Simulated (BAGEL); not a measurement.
# A workflow on C2H3Cl (SMILES C=CCl)

Wanted: the energy (HF/def2-SV(P)), then a single-point energy (CASPT2(2,2)/def2-SV(P)) of C2H3Cl. 

The calculation is run with BAGEL 1.2.2.

5 further runs of the same task are left out: 1 that didn't finish, 4 set aside as unsound or not needed.

**Experimental background.**

NIST CCCBDB quotes, for the gas: dipole moment 1.45 D.

How close the calculation comes is told below.

**1. Starting point**

C2H3Cl has 6 atoms, charge 0, and is taken as a singlet. SMILES: `C=CCl`. The shape is that of a PBE0-D4/def2-TZVP optimisation.

Bond lengths: C1–C2 1.320 Å, C2–Cl3 1.721 Å, C1–H4 1.083 Å, C1–H5 1.083 Å, C2–H6 1.083 Å. Angles: C1–C2–Cl3 123.5°, C1–C2–H6 123.6°, Cl3–C2–H6 112.9°, C2–C1–H4 122.1°, C2–C1–H5 119.4°, H4–C1–H5 118.4°.

**2. A single-point energy at HF/def2-SV(P) (density fitting with svp-jkfit) (run 1)**

input.json reads:

```json
{ "bagel": [

{
  "title": "molecule",
  "basis": "def2-sv_p_.json",
  "df_basis": "svp-jkfit",
  "angstrom": "true",
  "geometry": [
    { "atom": "C", "xyz": [      -0.461860,       0.202020,      -0.539180 ] },
    { "atom": "C", "xyz": [       0.378470,      -0.011560,       0.455830 ] },
    { "atom": "Cl", "xyz": [       0.897380,      -1.579540,       0.939640 ] },
    { "atom": "H", "xyz": [      -0.883050,      -0.607730,      -1.121290 ] },
    { "atom": "H", "xyz": [      -0.744690,       1.217510,      -0.788270 ] },
    { "atom": "H", "xyz": [       0.813760,       0.779300,       1.053260 ] }
  ]
},

{ "title": "hf" },

{ "title": "print", "file": "orbitals.molden", "orbitals": "true" }

]}
```

The basis set def2-SV(P) is read from a file made from the Basis Set Exchange's data (not shown).

Started as:

```console
BAGEL_NUM_THREADS=1 BAGEL input.json > input.out
```

The log of the run:

```text
* using 1 threads per process

  ===============================================================
  ===============================================================

  *** Geometry ***

  { "atom" : "C", "xyz" : [     -0.872789,      0.381762,     -1.018903 ] },
  { "atom" : "C", "xyz" : [      0.715205,     -0.021845,      0.861394 ] },
  { "atom" : "Cl", "xyz" : [      1.695802,     -2.984898,      1.775662 ] },
  { "atom" : "H", "xyz" : [     -1.668723,     -1.148443,     -2.118931 ] },
  { "atom" : "H", "xyz" : [     -1.407260,      2.300760,     -1.489614 ] },
  { "atom" : "H", "xyz" : [      1.537784,      1.472664,      1.990373 ] },

  Number of auxiliary basis functions:      332

  Since a DF basis is specified, we compute 2- and 3-index integrals:
    o Being stored without compression. Storage requirement is 0.007 GB

  Number of basis functions:       52
  Number of electrons      :       32

    * METHOD: MOLECULE                             0.08

  *** RHF ***

  === Nuclear Repulsion ===
    89.2688569740

      * DIIS with orbital gradients will be used.

  === RHF iteration (def2-sv_p_.json) ===
      0       -536.66425741          0.01652758           0.02
      1       -536.72692575          0.00699545           0.01
      2       -536.73730580          0.00178556           0.01
      3       -536.73840896          0.00052842           0.01
      4       -536.73848423          0.00015603           0.01
      5       -536.73850056          0.00006196           0.01
      6       -536.73850292          0.00001729           0.01
      7       -536.73850310          0.00000398           0.01
      8       -536.73850311          0.00000114           0.01
      9       -536.73850311          0.00000050           0.01
     10       -536.73850311          0.00000016           0.01
     11       -536.73850311          0.00000006           0.01
     12       -536.73850311          0.00000001           0.01
     13       -536.73850311          0.00000001           0.02
    * SCF iteration converged.

    * Permanent dipole moment:
           (    0.200216,    -0.552995,     0.191403) a.u.

    * METHOD: HF                                   0.27

    * METHOD: PRINT                                0.01

  ===============================================================
```

Wall time 0.48 s (1 thread of Arm Neoverse V1, shared host); peak memory 0.14 GiB.

**3. A single-point energy at CASPT2(2,2)/def2-SV(P) (density fitting with svp-jkfit, 2 states averaged) (run 2)**

calc.json reads:

```json
{ "bagel" : [

{
  "title" : "molecule",
  "basis" : "def2-sv_p_.json",
  "df_basis" : "svp-jkfit",
  "angstrom" : "true",
  "geometry" : [
    { "atom" : "C", "xyz" : [      -0.461860,       0.202020,      -0.539180 ] },
    { "atom" : "C", "xyz" : [       0.378470,      -0.011560,       0.455830 ] },
    { "atom" : "Cl", "xyz" : [       0.897380,      -1.579540,       0.939640 ] },
    { "atom" : "H", "xyz" : [      -0.883050,      -0.607730,      -1.121290 ] },
    { "atom" : "H", "xyz" : [      -0.744690,       1.217510,      -0.788270 ] },
    { "atom" : "H", "xyz" : [       0.813760,       0.779300,       1.053260 ] }
  ]
},

{ "title" : "hf" },

{ "title" : "casscf", "nstate" : 2, "nact" : 2, "nclosed" : 15, "active" : [16, 17], "maxiter" : 200, "natocc" : "true" },

{ "title" : "print", "file" : "orbitals.molden", "orbitals" : "true" },

{ "title" : "smith", "method" : "caspt2", "ms" : "true", "xms" : "true", "sssr" : "true", "shift" : 0.0, "shift_imag" : "true", "ncore" : 7 }

]}
```

The basis set def2-SV(P) is read from a file made from the Basis Set Exchange's data (not shown).

Started as:

```console
BAGEL_NUM_THREADS=1 BAGEL calc.json > calc.out
```

The log of the run:

```text
* using 1 threads per process

  ===============================================================
  ===============================================================

  *** Geometry ***

  { "atom" : "C", "xyz" : [     -0.872789,      0.381762,     -1.018903 ] },
  { "atom" : "C", "xyz" : [      0.715205,     -0.021845,      0.861394 ] },
  { "atom" : "Cl", "xyz" : [      1.695802,     -2.984898,      1.775662 ] },
  { "atom" : "H", "xyz" : [     -1.668723,     -1.148443,     -2.118931 ] },
  { "atom" : "H", "xyz" : [     -1.407260,      2.300760,     -1.489614 ] },
  { "atom" : "H", "xyz" : [      1.537784,      1.472664,      1.990373 ] },

  Number of auxiliary basis functions:      332

  Since a DF basis is specified, we compute 2- and 3-index integrals:
    o Being stored without compression. Storage requirement is 0.007 GB

  Number of basis functions:       52
  Number of electrons      :       32

    * METHOD: MOLECULE                             0.08

  *** RHF ***

  === Nuclear Repulsion ===
    89.2688569740

      * DIIS with orbital gradients will be used.

  === RHF iteration (def2-sv_p_.json) ===
      0       -536.66425741          0.01652758           0.02
      1       -536.72692575          0.00699545           0.01
      2       -536.73730580          0.00178556           0.01
[... 10 lines of this table left out ...]
     13       -536.73850311          0.00000001           0.01
    * SCF iteration converged.

    * Permanent dipole moment:
           (    0.200216,    -0.552995,     0.191403) a.u.

    * METHOD: HF                                   0.27

  ---------------------------
      CASSCF calculation
  ---------------------------

    ==== Active orbitals : =====
         Orbital 16
         Orbital 17
    ============================

    * nstate   :      2
    * nclosed  :     15
    * nact     :      2
    * nvirt    :     35
  === CASSCF iteration (def2-sv_p_.json) ===

    * Using the second-order algorithm

      0  0      -536.74919402     6.11e-03      0.01
      0  1      -536.40431982     0.00e+00      0.01

[... 76 lines of this table left out ...]
     26  1      -536.41724870     0.00e+00      0.07

    * Second-order optimization converged. *

     guess   0:   closed 1.                   open ..
     guess   1:   closed ..                   open 11

  === FCI iteration ===

      0  0      -536.73578604     2.93e-02      0.00
      0  1      -536.41719148     2.07e-03      0.00

      1  0 *    -536.74137886     4.32e-16      0.00
      1  1 *    -536.41724870     3.67e-16      0.00

     * ci vector, state   0, <S^2> = 0.0000
       2.     0.9850186186
       ab    -0.1017123371
       ba    -0.1017123371
       .2    -0.0951184629

     * ci vector, state   1, <S^2> = 0.0000
       ba    -0.6997532426
       ab    -0.6997532426
       2.    -0.1431769653

    * METHOD: CASSCF                               2.08

    * METHOD: PRINT                                0.01

  === SMITH program ===

    * freezing 7 orbitals
    * SS-SR internal contraction is used

    * Approximate memory requirement for SMITH calulation per MPI process:
      o Storage requirement for T-amplitude, lambda, and residual is 0.01 GB
      o Storage requirement for MO integrals is 0.00 GB

  ++ State-averaged Fock matrix over basis states ++

                         0                   1
     0       -0.6201948885        0.0272536442
     1        0.0272536442       -0.2275384157

  ++ Extended multi-state CASPT2 (XMS-CASPT2) rotation matrix ++

                         0                   1
     0       -0.9976226765       -0.0689129544
     1        0.0689129544       -0.9976226765

  ++ Reference energies in XMS basis ++

                         0                   1
     0     -536.7398395688       -0.0222836656
     1       -0.0222836656     -536.4187879884

    * Calculating and saving rdm4f

    * Zeroth order energy : state  0       -0.6220774932
    * Zeroth order energy : state  1       -0.2256558110

    * CASPT2 iteration is performed using orthogonal basis

      -------------------------------------------  CASPT2 iteration  ---------------------------------------------------
       #      aibj      arbs      arbi      airj      risj      airs      arst      rist         Etot      error   time
      ------------------------------------------------------------------------------------------------------------------

       0  -0.24905  -0.00637  -0.06992  -0.02519  -0.00300  -0.02333  -0.00236  -0.00766   -0.3868728  0.0005835   0.02
       1  -0.24906  -0.00637  -0.06994  -0.02520  -0.00301  -0.02334  -0.00237  -0.00767   -0.3869473  0.0000180   0.02
       2  -0.24906  -0.00637  -0.06994  -0.02520  -0.00301  -0.02334  -0.00237  -0.00767   -0.3869473  0.0000006   0.02
[... 4 lines of this table left out ...]
       3  -0.24906  -0.01042  -0.07166  -0.04586  -0.00213  -0.05236  -0.00185  -0.00170   -0.4350397  0.0000001   0.02

      ------------------------------------------------------------------------------------------------------------------

    * CASPT2 energy : state  0     -537.1267869081
        reference weight              0.8712813640

    * CASPT2 energy : state  1     -536.8538276870
        reference weight              0.8331861420

    * MS-CASPT2 Heff
           -537.1267869081       -0.0227806514
             -0.0227806514     -536.8538276870

    * MS-CASPT2 rotation matrix
             -0.9965826583        0.0826014835
             -0.0826014835       -0.9965826583

    * XMS-CASPT2 rotation matrix
              0.9999057713       -0.0137276578
              0.0137276578        0.9999057713

    * MS-CASPT2 energy : state  0     -537.1286750762
    * MS-CASPT2 energy : state  1     -536.8519395189

    * METHOD: SMITH                                0.20

  ===============================================================
```

It took 2.8 s on 1 thread of Arm Neoverse V1, shared host; peak memory 0.14 GiB.

**4. Summary of results**

```
                                                                        quantity          value
                                              run 1, HF/def2-SV(P): total energy  -536.73850 Eh
                                             run 1, HF/def2-SV(P): dipole moment         1.57 D
                                               run 1, HF/def2-SV(P): HOMO energy      -10.09 eV
                                               run 1, HF/def2-SV(P): LUMO energy        4.08 eV
                                             run 1, HF/def2-SV(P): HOMO–LUMO gap       14.18 eV
                  run 2, CASPT2(2,2)/def2-SV(P): energy of the lowest of 2 roots  -537.12868 Eh
run 2, CASPT2(2,2)/def2-SV(P): lowest excitation energy within this active space        7.53 eV
```

**Reading.** At HF/def2-SV(P): The measured dipole moment is 1.45 D (NIST CCCBDB); the computed value is 0.12 D (8 %) too high. The orbitals (run 2, CASPT2(2,2)/def2-SV(P)) are averaged over several states, so each root lies above its own optimum (it can stand above Hartree-Fock), and forces and dipoles share that bias. The basis has no diffuse functions, so Rydberg states are missing or pushed up, and the true lowest state may lie lower.
